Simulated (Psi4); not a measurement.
**OH (SMILES [OH]) at U-revPBE/aug-cc-pVTZ**

Aim: the vertical doublet–quartet gap of OH at U-revPBE/aug-cc-pVTZ, from 2 runs. 

The results are computed with Psi4 1.11.

**Experimental background.**

The best established values for the free radical concern the A ²Σ⁺–X ²Π transition. Comb-referenced laser-induced fluorescence on a cold molecular beam puts the v = 0 origin of A at 971954529.2 MHz for ¹⁶OH and at 973940524.8 MHz for ¹⁶OD, the latter with errors of 0.021 and 0.062 MHz [1]. These are origins of an effective Hamiltonian written in N². The stretch is softer in A than in X, so zero-point energy lowers the origin by roughly 280 cm⁻¹ in OH and 200 cm⁻¹ in OD relative to the difference between the potential minima.

For OD, a fit to earlier term values gives 32528.873 cm⁻¹, counted from the lowest X level [2]. This is about 42 cm⁻¹ above the beam value because the zero of energy differs.

The rotational constants of A (v = 0) are 508601.5809 ± 0.0053 MHz for OH and 271124.841 ± 0.013 MHz for OD [1]. For X (v = 0), a global fit from earlier work gives 555661.4693 and 296158.6891 MHz [1], while another set based on earlier data has 18.5504 and 9.8831 cm⁻¹ [2]. The two OH values differ by about 0.016 cm⁻¹, probably through the form of the Hamiltonian. The spin-orbit constant of X in OH, also from earlier data, is −139.0746 cm⁻¹ [2].

Hyperfine constants of A (v = 0) come from fits that join the beam lines to earlier splittings. For the proton, b_F is 772.077 ± 0.026 MHz and c is 161.732 ± 0.068 MHz; for the deuteron they are 118.468 ± 0.020 and 24.863 ± 0.056 MHz, with eQq₀ = 0.277 ± 0.026 MHz [1]. The ratios of H to D, near 6.5, are those expected from the nuclear moments.

The D ²Σ⁻ state was measured by vacuum-ultraviolet Fourier-transform absorption in discharges through water vapour and helium. Counted from the lowest X level, its v = 0 and v = 1 origins are 81798.3457 ± 0.0084 and 84361.745 ± 0.033 cm⁻¹ in OH, and 81904.8700 ± 0.0092 and 83813.5024 ± 0.0059 cm⁻¹ in OD [2]. The vibrational intervals are thus 2563.40 and 1908.63 cm⁻¹. In OD, B is 8.22893 ± 0.00045 cm⁻¹ for v = 0 and 8.0568 ± 0.0059 cm⁻¹ for v = 1 [2].

Matrix values are less direct. The OH stretch lies at 3548.5 cm⁻¹ in irradiated, carbon-doped solid argon at 10 K [4]. A harmonic frequency for the free radical should be roughly 190 cm⁻¹ higher, mostly through anharmonicity, with some 20 cm⁻¹ due to the matrix. In solid neon at 7 K, OH from photolysed trace water shows sharp lines at 308 and 283 nm [3], which match the 0–0 and 1–0 bands of A–X.

The most doubtful value for structural comparison is B = 15.201 ± 0.014 cm⁻¹ for D (v = 0) in OH, a locally perturbed level fitted with higher-order terms [2]. It is about two per cent below what mass scaling from OD gives.

Sources

[1] "Precision spectra of $A\, ^2\Sigma^+,v'=0 \leftarrow X\, ^2\Pi_{3/2},v''=0,J''=3/2$ transitions in $^{16}$OH and $^{16}$OD" (2018, arXiv:1805.10194)
[2] "High-resolution one-photon absorption spectroscopy of the $D\,{}^2\Sigma^- \leftarrow X\,{}^2\Pi$ system of radical OH and OD" (2017, arXiv:1709.02509)
[3] "Can neutral and ionized PAHs be carriers of the UV extinction bump and the diffuse interstellar bands?" (2011, arXiv:1108.2972)
[4] "Laboratory experiments on the low temperature formation of carbonaceous grains in the ISM" (2017, arXiv:1710.08445)

This is context; the session makes no direct comparison.

**1. The molecule**

OH: 2 atoms, total charge 0, spin state doublet. SMILES: `[OH]`. Geometry: relaxed at PBE0-D4/def2-TZVP.

Bond lengths: O1–H2 0.973 Å.

**2. The energy at U-revPBE/aug-cc-pVTZ**

File calc.in:

```
memory 2200 MB

molecule {
  0 2
  O      0.415880    -0.133150     0.214550
  H     -0.415880     0.133150    -0.214550
  symmetry c1
}

set {
  basis                aug-cc-pVTZ
  reference            uks
  puream               true
  e_convergence        1e-09
  d_convergence        1e-08
  scf_type             pk
  dft_radial_points    99
  dft_spherical_points 590
  maxiter              100
}

energy('revpbe')
```

Started as:

```bash
$ psi4 calc.in calc.out -n 1
```

calc.out:

```text
[...]
  Running in c1 symmetry.
[...]
  Nuclear repulsion =    4.350574239688279
[...]
  Multiplicity = 2
[...]
  Nalpha       = 5
  Nbeta        = 4
[...]
    Number of basis functions: 69
[...]
   @UKS iter   1:   -75.67502448322291   -2.81536e-01   6.27613e-03 ADIIS/DIIS
[...]
   @UKS iter  10:   -75.74350067895351   -4.40536e-13   1.44693e-09 DIIS
[...]
   @S^2 Observed:                7.525111007E-01
[...]
    Orbital Energies [Eh]
    ---------------------
    Alpha Occupied:
       1A    -18.843733     2A     -0.936659     3A     -0.428804
       4A     -0.365692     5A     -0.292158
    Alpha Virtual:
       6A     -0.032008     7A      0.062821     8A      0.076366
       9A      0.084683    10A      0.097830    11A      0.165885
      12A      0.183482    13A      0.188171    14A      0.296614
      15A      0.468929    16A      0.475885    17A      0.484340
      18A      0.566157    19A      0.578942    20A      0.659090
      21A      0.687060    22A      0.711259    23A      0.733270
      24A      0.794243    25A      0.794790    26A      0.812246
[...]
  @UKS Final Energy:   -75.74350067895351
   => Energetics <=
    Nuclear Repulsion Energy =              4.3505742396882789
    One-Electron Energy =                -112.5596103335701912
    Two-Electron Energy =                  41.3196528587655436
    DFT Exchange-Correlation Energy =      -8.8541174438371524
    Empirical Dispersion Energy =           0.0000000000000000
    VV10 Nonlocal Energy =                  0.0000000000000000
    Total Energy =                        -75.7435006789535095
[...]
 Multipole Moments:
 ------------------------------------------------------------------------------------
     Multipole            Electronic (a.u.)      Nuclear  (a.u.)        Total (a.u.)
 ------------------------------------------------------------------------------------
 L = 1.  Multiply by 2.5417464519 to convert [e a0] to [Debye]
 Dipole X            :          0.0000000            0.0000000            0.0000000
 Dipole Y            :          0.0000000           -0.0000000            0.0000000
 Dipole Z            :          0.2354697           -0.8578758           -0.6224061
 Magnitude           :                                                    0.6224061
[...]
```

Run time: 4.5 s. Hardware: 1 thread of Intel Xeon 6975P-C (Granite Rapids), shared host; peak memory 0.49 GiB.

**3. The quartet: energy and forces at U-revPBE/aug-cc-pVTZ**

File calc.in:

```
memory 2200 MB

molecule system {
  0 4
  O      0.78589930    -0.25161703     0.40544074
  H     -0.78589930     0.25161703    -0.40544074
  units bohr
  symmetry c1
}

set globals {
  basis aug-cc-pVTZ
  reference uks
  puream true
  e_convergence 1e-09
  d_convergence 1e-08
  scf_type pk
  dft_radial_points 99
  dft_spherical_points 590
  maxiter 100
}

e_tot, wfn = gradient("revpbe", return_wfn=True)
```

Started as:

```bash
$ psi4 -i calc.in -o calc.out -n 1
```

calc.out:

```text
[...]
  Running in c1 symmetry.
[...]
  Nuclear repulsion =    4.350574249077812
[...]
  Multiplicity = 4
[...]
  Nalpha       = 6
  Nbeta        = 3
[...]
    Number of basis functions: 69
[...]
   @UKS iter   1:   -75.45751887136032   -6.40303e-02   2.14555e-03 ADIIS/DIIS
[...]
   @UKS iter   9:   -75.46799274391385   -4.43379e-12   4.24157e-09 DIIS
[...]
   @S^2 Observed:                3.752527034E+00
[...]
    Orbital Energies [Eh]
    ---------------------
    Alpha Occupied:
       1A    -19.125280     2A     -1.177534     3A     -0.632201
       4A     -0.589276     5A     -0.589276     6A     -0.100082
    Alpha Virtual:
       7A     -0.000938     8A      0.021158     9A      0.021158
      10A      0.039815    11A      0.103816    12A      0.130289
      13A      0.130289    14A      0.233509    15A      0.373579
      16A      0.373579    17A      0.392683    18A      0.475018
      19A      0.475018    20A      0.548647    21A      0.548647
      22A      0.609943    23A      0.622080    24A      0.715470
      25A      0.715470    26A      0.737609    27A      0.737609
[...]
  @UKS Final Energy:   -75.46799274391385
   => Energetics <=
    Nuclear Repulsion Energy =              4.3505742490778117
    One-Electron Energy =                -110.4441181393616631
    Two-Electron Energy =                  39.3444362491693340
    DFT Exchange-Correlation Energy =      -8.7188851027993355
    Empirical Dispersion Energy =           0.0000000000000000
    VV10 Nonlocal Energy =                  0.0000000000000000
    Total Energy =                        -75.4679927439138538
[...]
 Multipole Moments:
 ------------------------------------------------------------------------------------
     Multipole            Electronic (a.u.)      Nuclear  (a.u.)        Total (a.u.)
 ------------------------------------------------------------------------------------
 L = 1.  Multiply by 2.5417464519 to convert [e a0] to [Debye]
 Dipole X            :         -0.0000000            0.0000000           -0.0000000
 Dipole Y            :          0.0000000            0.0000000            0.0000000
 Dipole Z            :          1.9747942           -0.8578758            1.1169184
 Magnitude           :                                                    1.1169184
[...]
  -Total Gradient:
     Atom            X                  Y                   Z
    ------   -----------------  -----------------  -----------------
       1        0.000000000000     0.000000000000    -0.156056165551
       2       -0.000000000000    -0.000000000000     0.156056316219
[...]
```

Wall time 5.4 s (1 thread of Intel Xeon 6975P-C (Granite Rapids), shared host); peak memory 0.5 GiB.

**4. Outcome**

Level: U-revPBE/aug-cc-pVTZ.

```
                                        quantity         value
                           doublet: total energy  -75.74350 Eh
                          doublet: dipole moment        1.58 D
     doublet: HOMO energy (highest over α and β)      -7.33 eV
      doublet: LUMO energy (lowest over α and β)      -6.27 eV
                                   doublet: ⟨S²⟩         0.753
                           quartet: total energy  -75.46799 Eh
                          quartet: dipole moment        2.84 D
     quartet: HOMO energy (highest over α and β)      -2.72 eV
                                   quartet: ⟨S²⟩         3.753
               quartet: largest force on an atom    8.025 eV/Å
vertical energy of the quartet above the doublet      7.497 eV
```

In words: At this shape the quartet lies 7.50 eV (723 kJ/mol) above the doublet.
